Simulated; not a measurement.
Space group F-43m (No. 216); a = b = c = 6.2251 Å, α = β = γ = 90.00°

```csv
atom,site,symmetry,x,y,z
Sb,4d,-43m,0.7500,0.7500,0.7500
Al,4a,-43m,0.0000,0.0000,0.0000
```
(The calculation used a cell of 2 atoms; values per cell refer to that cell.)

Dynamical quadrupoles are not included, which affects long acoustic waves in this non-centrosymmetric crystal.

Question: Estimate the lattice thermal conductivity at 300 K from the linearised phonon Boltzmann equation (three-phonon plus isotope scattering), PBE (third-order constants from a 54-atom supercell out to 5.7 Å, harmonic mesh 6×6×6, k mesh 6×6×6, scattering mesh 15×15×15).

Answer: κ = 93 W/(m K). The result is for a perfect infinite crystal and omits four-phonon processes.

Computed at 300 K against measurement: lattice thermal conductivity 93 computed, 56 measured W/(m K) (+65 %; Cormac Toher, Corey Oses, Jose J. Plata et al., Physical Review Materials (2017), arXiv:1611.05714).

The program is a quantum-chemistry and plane-wave code.
